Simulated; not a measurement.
# BNH (quartet): correlated methods under varied settings at scale of all distances = 1.970, part 2 of 3

Gaussian basis; the settings change from run to run.

## 6. CCSDT(Q) on UHF/STO-3G

Contents of in.yaml:

```yaml
crystal:
  periodic: [false, false, false]
  atoms:
    - {symbol: B, position_ang: [0.000000, 0.157111, 1.701637]}
    - {symbol: N, position_ang: [0.000000, -0.231706, -1.158216]}
    - {symbol: H, position_ang: [0.000000, 1.534718, -2.156497]}
basis:
  gaussian: {orbitals: STO-3G, fitting: {mean_field: def2-universal-jkfit}}
magnetization: {spin_polarized: true, initial_magnetization: 3}
correlation: {method: ccsdt_q, electrons: all, diis_vectors: 4}
accuracy: high
scf: {lower_state_search: full}
output: {forces: true}
```

Command:

```
dft run in.yaml --threads 1 --pin off --events-out ev --progress --plain --max-ram 2393MiB
```

The log of the run:

```text
Functional definition: HF
  name "HF"
  cite "Fock, Z. Phys. 61, 126 (1930) doi:10.1007/BF01340294"
  parent pbe
  exchange = exact_x
  correlation = 0
170 factors; integrals over basis functions are off by at most 7.3e-3 eV
mean field evaluation 1: about -2122.5626 eV, gradient 6.0e0 eV
mean field evaluation 2: about -2112.8358 eV, gradient 1.4e1 eV
mean field evaluation 4: about -2130.8109 eV, gradient 3.9e0 eV
mean field evaluation 8: about -2131.1767 eV, gradient 7.1e-2 eV
mean field evaluation 16: about -2131.1774 eV, gradient 1.1e-2 eV
mean field evaluation 32: about -2131.6706 eV, gradient 1.7e-3 eV
mean field evaluation 64: about -2131.1774 eV, gradient 8.2e-2 eV
mean field evaluation 96: about -2127.9764 eV, gradient 1.1e1 eV
mean field evaluation 128: about -2131.6706 eV, gradient 1.5e-3 eV
mean field evaluation 160: about -2128.9178 eV, gradient 1.2e0 eV
mean field evaluation 192: about -2113.6341 eV, gradient 7.5e0 eV
mean field evaluation 224: about -2131.6706 eV, gradient 4.3e-3 eV
mean field evaluation 256: about -2126.9567 eV, gradient 7.6e-1 eV
mean field evaluation 288: about -2131.1762 eV, gradient 2.5e-3 eV
mean field evaluation 320: about -2129.1861 eV, gradient 4.2e0 eV
mean field evaluation 352: about -2129.4749 eV, gradient 6.8e-2 eV
mean field evaluation 384: about -2128.9139 eV, gradient 5.7e-2 eV
mean field evaluation 416: about -2128.9207 eV, gradient 6.4e-4 eV
mean field evaluation 448: about -2131.1760 eV, gradient 8.7e-3 eV
mean field evaluation 480: about -2128.9141 eV, gradient 8.2e-4 eV
mean field evaluation 512: about -2128.9075 eV, gradient 8.1e-2 eV
mean field evaluation 544: about -2127.3003 eV, gradient 1.8e-1 eV
mean field evaluation 576: about -2127.1746 eV, gradient 6.6e-2 eV
mean field evaluation 608: about -2126.6612 eV, gradient 9.5e-3 eV
mean field evaluation 640: about -2126.6926 eV, gradient 1.2e0 eV
mean field evaluation 672: about -2126.4740 eV, gradient 4.4e-2 eV
mean field evaluation 704: about -2126.8974 eV, gradient 7.5e-2 eV
mean field evaluation 736: about -2131.1936 eV, gradient 9.6e-3 eV
mean field evaluation 768: about -2131.1761 eV, gradient 3.5e-2 eV
mean field evaluation 800: about -2129.4842 eV, gradient 8.8e-1 eV
mean field evaluation 832: about -2129.5954 eV, gradient 2.0e-2 eV
mean field evaluation 864: about -2128.7511 eV, gradient 8.6e-2 eV
mean field evaluation 896: about -2131.1761 eV, gradient 2.6e-9 eV
mean field evaluation 928: about -2131.1937 eV, gradient 5.2e-3 eV
mean field evaluation 960: about -2128.8912 eV, gradient 4.1e-1 eV
mean field evaluation 992: about -2129.5265 eV, gradient 4.0e-1 eV
mean field evaluation 1024: about -2128.9207 eV, gradient 8.9e-4 eV
mean field evaluation 1056: about -2131.6708 eV, gradient 5.1e-3 eV
mean field evaluation 1088: about -2131.1765 eV, gradient 1.3e-1 eV
mean field evaluation 1120: about -2127.2995 eV, gradient 2.8e-4 eV
mean field -2131.67079393 eV, -78.3374567785 hartree, gradient 1.8e-8 eV, S^2 4.676901; 40 other end points of the search recorded, 0 dependent functions left out
determinant -2131.67079393 eV, -78.3374567785 hartree, with singles and doubles -2132.85095456 eV, -78.3808268819 hartree
determinant -2131.67062956 eV, -78.3374507380 hartree, with singles and doubles -2132.85085271 eV, -78.3808231390 hartree
determinant -2131.52162134 eV, -78.3319747870 hartree, with singles and doubles -2132.70888641 eV, -78.3756059736 hartree
determinant -2131.19368531 eV, -78.3199233602 hartree, with singles and doubles -2132.30889281 eV, -78.3609064799 hartree
determinant -2131.17611847 eV, -78.3192777906 hartree, with singles and doubles -2132.27846338 eV, -78.3597882188 hartree
determinant -2131.17610512 eV, -78.3192773001 hartree, with singles and doubles -2132.27839449 eV, -78.3597856874 hartree
determinant -2131.17600470 eV, -78.3192736096 hartree, with singles and doubles -2132.27817278 eV, -78.3597775395 hartree
determinant -2129.59598476 eV, -78.2612089479 hartree, with singles and doubles -2132.73442195 eV, -78.3765443874 hartree
determinant -2129.59023692 eV, -78.2609977185 hartree, with singles and doubles -2132.71473480 eV, -78.3758208980 hartree
determinant -2129.47032077 eV, -78.2565908816 hartree, with singles and doubles -2132.64398869 eV, -78.3732210265 hartree
determinant -2128.93828284 eV, -78.2370388481 hartree, with singles and doubles -2129.49311418 eV, -78.2574285237 hartree
determinant -2128.92069353 eV, -78.2363924530 hartree, with singles and doubles -2128.98954845 eV, -78.2389228246 hartree
determinant -2128.91410967 eV, -78.2361505007 hartree, with singles and doubles -2129.26254556 eV, -78.2489552832 hartree
determinant -2128.90813175 eV, -78.2359308159 hartree, with singles and doubles -2129.12900535 eV, -78.2440477712 hartree
determinant -2128.90572912 eV, -78.2358425210 hartree, with singles and doubles -2129.54064476 eV, -78.2591752403 hartree
determinant -2128.90367477 eV, -78.2357670249 hartree, with singles and doubles -2129.11469983 eV, -78.2435220531 hartree
determinant -2128.75132483 eV, -78.2301682681 hartree, with singles and doubles -2129.14118946 eV, -78.2444955290 hartree
determinant -2131.67079393 eV, -78.3374567785 hartree, with singles and doubles -2132.98502018 eV, -78.3857537024 hartree
determinant -2131.67062956 eV, -78.3374507380 hartree, with singles and doubles -2132.98520448 eV, -78.3857604755 hartree
determinant -2131.52162134 eV, -78.3319747870 hartree, with singles and doubles -2132.85462013 eV, -78.3809615891 hartree
determinant -2131.19368531 eV, -78.3199233602 hartree, with singles and doubles -2132.34357436 eV, -78.3621810035 hartree
determinant -2129.59598476 eV, -78.2612089479 hartree, with singles and doubles -2132.97848478 eV, -78.3855135309 hartree
determinant -2129.59023692 eV, -78.2609977185 hartree, with singles and doubles -2132.97863423 eV, -78.3855190232 hartree
determinant -2129.47032077 eV, -78.2565908816 hartree, with singles and doubles -2132.84797716 eV, -78.3807174644 hartree
reference -2131.67079393 eV, -78.3374567785 hartree; 8, 5 occupied and 3, 6 virtual orbitals, 170 factors
second order -0.53363231 eV of doubles, -0.00000000 eV of singles
cycle   1  -0.81808215 eV  change   -2.8e-1 eV  update   6.5e-2
cycle   2  -1.13902956 eV  change   -3.2e-1 eV  update   3.6e-2
cycle   3  -1.12857547 eV  change    1.0e-2 eV  update   1.0e-2
cycle   4  -1.15991222 eV  change   -3.1e-2 eV  update   8.7e-3
cycle   5  -1.18204917 eV  change   -2.2e-2 eV  update   7.5e-3
cycle   6  -1.19219514 eV  change   -1.0e-2 eV  update   6.8e-3
cycle   7  -1.20104294 eV  change   -8.8e-3 eV  update   6.1e-3
cycle   8  -1.20950665 eV  change   -8.5e-3 eV  update   5.9e-3
cycle   9  -1.22089257 eV  change   -1.1e-2 eV  update   7.0e-3
cycle  10  -1.24404360 eV  change   -2.3e-2 eV  update   5.6e-3
cycle  11  -1.27404812 eV  change   -3.0e-2 eV  update   4.5e-3
cycle  12  -1.28582161 eV  change   -1.2e-2 eV  update   3.2e-3
cycle  13  -1.28873662 eV  change   -2.9e-3 eV  update   2.6e-3
cycle  14  -1.29340719 eV  change   -4.7e-3 eV  update   2.3e-3
cycle  15  -1.29608002 eV  change   -2.7e-3 eV  update   2.6e-3
cycle  16  -1.29993295 eV  change   -3.9e-3 eV  update   2.6e-3
cycle  17  -1.30159439 eV  change   -1.7e-3 eV  update   1.3e-3
cycle  18  -1.30285963 eV  change   -1.3e-3 eV  update   1.3e-3
cycle  19  -1.30348786 eV  change   -6.3e-4 eV  update   1.0e-3
cycle  20  -1.30397911 eV  change   -4.9e-4 eV  update   9.9e-4
cycle  21  -1.30435706 eV  change   -3.8e-4 eV  update   8.3e-4
cycle  22  -1.30506104 eV  change   -7.0e-4 eV  update   8.1e-4
cycle  23  -1.30612546 eV  change   -1.1e-3 eV  update   8.2e-4
cycle  24  -1.30755218 eV  change   -1.4e-3 eV  update   8.8e-4
cycle  25  -1.30769344 eV  change   -1.4e-4 eV  update   8.1e-4
cycle  26  -1.30887369 eV  change   -1.2e-3 eV  update   6.4e-4
cycle  27  -1.31343389 eV  change   -4.6e-3 eV  update   1.0e-3
cycle  28  -1.31447167 eV  change   -1.0e-3 eV  update   4.7e-4
cycle  29  -1.31567818 eV  change   -1.2e-3 eV  update   4.5e-4
cycle  30  -1.31628376 eV  change   -6.1e-4 eV  update   4.7e-4
cycle  31  -1.31635791 eV  change   -7.4e-5 eV  update   1.8e-4
cycle  32  -1.31593014 eV  change    4.3e-4 eV  update   1.3e-4
cycle  33  -1.31584675 eV  change    8.3e-5 eV  update   1.5e-4
cycle  34  -1.31581402 eV  change    3.3e-5 eV  update   7.2e-5
cycle  35  -1.31580427 eV  change    9.8e-6 eV  update   1.3e-4
cycle  36  -1.31583987 eV  change   -3.6e-5 eV  update   5.3e-5
cycle  37  -1.31587767 eV  change   -3.8e-5 eV  update   2.8e-5
cycle  38  -1.31592451 eV  change   -4.7e-5 eV  update   3.4e-5
cycle  39  -1.31597646 eV  change   -5.2e-5 eV  update   2.6e-5
cycle  40  -1.31603234 eV  change   -5.6e-5 eV  update   2.5e-5
cycle  41  -1.31611238 eV  change   -8.0e-5 eV  update   4.1e-5
cycle  42  -1.31614866 eV  change   -3.6e-5 eV  update   2.9e-5
cycle  43  -1.31617601 eV  change   -2.7e-5 eV  update   2.0e-5
cycle  44  -1.31619253 eV  change   -1.7e-5 eV  update   2.1e-5
cycle  45  -1.31619656 eV  change   -4.0e-6 eV  update   1.5e-5
cycle  46  -1.31619701 eV  change   -4.5e-7 eV  update   1.1e-5
cycle  47  -1.31619573 eV  change    1.3e-6 eV  update   7.8e-6
cycle  48  -1.31619529 eV  change    4.4e-7 eV  update   7.7e-6
cycle  49  -1.31619643 eV  change   -1.1e-6 eV  update   4.2e-6
cycle  50  -1.31619782 eV  change   -1.4e-6 eV  update   3.5e-6
cycle  51  -1.31620083 eV  change   -3.0e-6 eV  update   3.5e-6
cycle  52  -1.31620271 eV  change   -1.9e-6 eV  update   3.5e-6
cycle  53  -1.31620464 eV  change   -1.9e-6 eV  update   3.5e-6
cycle  54  -1.31620660 eV  change   -2.0e-6 eV  update   2.8e-6
cycle  55  -1.31620833 eV  change   -1.7e-6 eV  update   1.8e-6
cycle  56  -1.31621065 eV  change   -2.3e-6 eV  update   2.5e-6
cycle  57  -1.31621327 eV  change   -2.6e-6 eV  update   2.5e-6
cycle  58  -1.31621563 eV  change   -2.4e-6 eV  update   1.9e-6
cycle  59  -1.31621855 eV  change   -2.9e-6 eV  update   2.7e-6
cycle  60  -1.31622194 eV  change   -3.4e-6 eV  update   2.7e-6
cycle  61  -1.31622433 eV  change   -2.4e-6 eV  update   1.3e-6
cycle  62  -1.31622564 eV  change   -1.3e-6 eV  update   1.9e-6
cycle  63  -1.31622652 eV  change   -8.8e-7 eV  update   1.6e-6
cycle  64  -1.31622686 eV  change   -3.4e-7 eV  update   7.9e-7
cycle  65  -1.31622706 eV  change   -2.0e-7 eV  update   8.7e-7
cycle  66  -1.31622715 eV  change   -8.7e-8 eV  update   5.7e-7
cycle  67  -1.31622718 eV  change   -3.0e-8 eV  update   2.7e-7
cycle  68  -1.31622718 eV  change   -7.1e-9 eV  update   3.2e-7
cycle  69  -1.31622718 eV  change   -1.3e-9 eV  update   3.0e-7
cycle  70  -1.31622717 eV  change    1.3e-8 eV  update   2.0e-7
cycle  71  -1.31622715 eV  change    2.0e-8 eV  update   2.3e-7
cycle  72  -1.31622712 eV  change    2.8e-8 eV  update   2.1e-7
cycle  73  -1.31622706 eV  change    6.3e-8 eV  update   1.7e-7
cycle  74  -1.31622700 eV  change    5.8e-8 eV  update   3.0e-7
cycle  75  -1.31622695 eV  change    5.0e-8 eV  update   3.2e-7
cycle  76  -1.31622691 eV  change    3.9e-8 eV  update   1.7e-7
cycle  77  -1.31622689 eV  change    1.8e-8 eV  update   1.8e-7
cycle  78  -1.31622688 eV  change    9.3e-9 eV  update   1.3e-7
cycle  79  -1.31622688 eV  change    3.4e-9 eV  update   9.0e-8
cycle  80  -1.31622688 eV  change   -2.9e-9 eV  update   1.1e-7
cycle  81  -1.31622689 eV  change   -1.6e-9 eV  update   8.3e-8
cycle  82  -1.31622689 eV  change   -3.1e-9 eV  update   4.7e-8
cycle  83  -1.31622689 eV  change   -2.7e-9 eV  update   4.8e-8
cycle  84  -1.31622689 eV  change  -2.3e-10 eV  update   3.7e-8
cycle  85  -1.31622689 eV  change    1.5e-9 eV  update   3.4e-8
cycle  86  -1.31622689 eV  change    5.0e-9 eV  update   3.8e-8
cycle  87  -1.31622688 eV  change    6.1e-9 eV  update   3.5e-8
cycle  88  -1.31622687 eV  change    1.0e-8 eV  update   2.7e-8
cycle  89  -1.31622685 eV  change    1.7e-8 eV  update   2.8e-8
cycle  90  -1.31622683 eV  change    2.1e-8 eV  update   2.3e-8
cycle  91  -1.31622680 eV  change    3.1e-8 eV  update   2.7e-8
cycle  92  -1.31622676 eV  change    4.3e-8 eV  update   3.4e-8
cycle  93  -1.31622672 eV  change    3.4e-8 eV  update   3.0e-8
cycle  94  -1.31622669 eV  change    3.4e-8 eV  update   2.5e-8
cycle  95  -1.31622666 eV  change    2.6e-8 eV  update   2.2e-8
cycle  96  -1.31622665 eV  change    1.6e-8 eV  update   1.4e-8
cycle  97  -1.31622664 eV  change    1.1e-8 eV  update   1.5e-8
cycle  98  -1.31622663 eV  change    6.9e-9 eV  update   1.3e-8
cycle  99  -1.31622663 eV  change    3.3e-9 eV  update   7.4e-9
cycle 100  -1.31622662 eV  change    2.1e-9 eV  update   6.4e-9
cycle 101  -1.31622662 eV  change    1.3e-9 eV  update   5.6e-9
cycle 102  -1.31622662 eV  change   2.9e-10 eV  update   4.2e-9
cycle 103  -1.31622662 eV  change  -2.2e-11 eV  update   4.9e-9
cycle 104  -1.31622662 eV  change  -6.5e-10 eV  update   4.5e-9
cycle 105  -1.31622662 eV  change   -1.4e-9 eV  update   3.1e-9
cycle 106  -1.31622663 eV  change   -1.8e-9 eV  update   3.3e-9
cycle 107  -1.31622663 eV  change   -3.3e-9 eV  update   3.6e-9
cycle 108  -1.31622663 eV  change   -5.1e-9 eV  update   3.1e-9
cycle 109  -1.31622664 eV  change   -4.9e-9 eV  update   4.5e-9
cycle 110  -1.31622665 eV  change   -6.3e-9 eV  update   4.5e-9
cycle 111  -1.31622665 eV  change   -6.3e-9 eV  update   2.5e-9
cycle 112  -1.31622666 eV  change   -4.9e-9 eV  update   3.0e-9
cycle 113  -1.31622666 eV  change   -4.7e-9 eV  update   2.9e-9
cycle 114  -1.31622667 eV  change   -3.2e-9 eV  update   2.0e-9
cycle 115  -1.31622667 eV  change   -1.6e-9 eV  update   2.2e-9
cycle 116  -1.31622667 eV  change   -1.2e-9 eV  update   1.6e-9
cycle 117  -1.31622667 eV  change  -7.0e-10 eV  update  8.0e-10
cycle 118  -1.31622667 eV  change  -3.6e-10 eV  update  9.0e-10
cycle 119  -1.31622667 eV  change  -2.8e-10 eV  update  8.3e-10
cycle 120  -1.31622667 eV  change  -9.4e-11 eV  update  6.0e-10
cycle 121  -1.31622667 eV  change   4.8e-12 eV  update  6.3e-10
cycle 122  -1.31622667 eV  change   6.0e-11 eV  update  5.4e-10
cycle 123  -1.31622667 eV  change   2.0e-10 eV  update  3.8e-10
cycle 124  -1.31622667 eV  change   2.7e-10 eV  update  4.5e-10
cycle 125  -1.31622667 eV  change   3.8e-10 eV  update  4.9e-10
cycle 126  -1.31622667 eV  change   5.7e-10 eV  update  4.3e-10
cycle 127  -1.31622667 eV  change   6.1e-10 eV  update  5.2e-10
cycle 128  -1.31622667 eV  change   7.2e-10 eV  update  5.1e-10
cycle 129  -1.31622667 eV  change   9.1e-10 eV  update  3.4e-10
cycle 130  -1.31622666 eV  change   7.2e-10 eV  update  3.9e-10
cycle 131  -1.31622666 eV  change   6.1e-10 eV  update  4.0e-10
perturbative correction -0.00010440 eV, -0.0000038368 hartree
the calculation of the forces begins
Total energy: -2132.98712500 eV, -78.3858310530 hartree
Atom 0 at     0.000000     0.157111     1.701637 Å, force    -0.000000     0.001800     0.009996 eV/Å
Atom 1 at     0.000000    -0.231706    -1.158216 Å, force    -0.000000     0.939527    -0.542693 eV/Å
Atom 2 at     0.000000     1.534718    -2.156497 Å, force     0.000000    -0.941327     0.532697 eV/Å
Dipole moment:     0.000000     0.010610    -0.021950 e Å
```

It took 12 s on 1 thread of Arm Neoverse V1, shared host.

From the report: ⟨S²⟩ of the determinant 4.677 (pure quartet: 3.75); correlation -1.3163 eV; T1 0.032; largest double amplitude 0.35. The determinant is far from a pure spin state, so its energy mixes those of several spin states (harmless only where they are near-degenerate, as at dissociation).

(Part 2 of 3 ends here.)
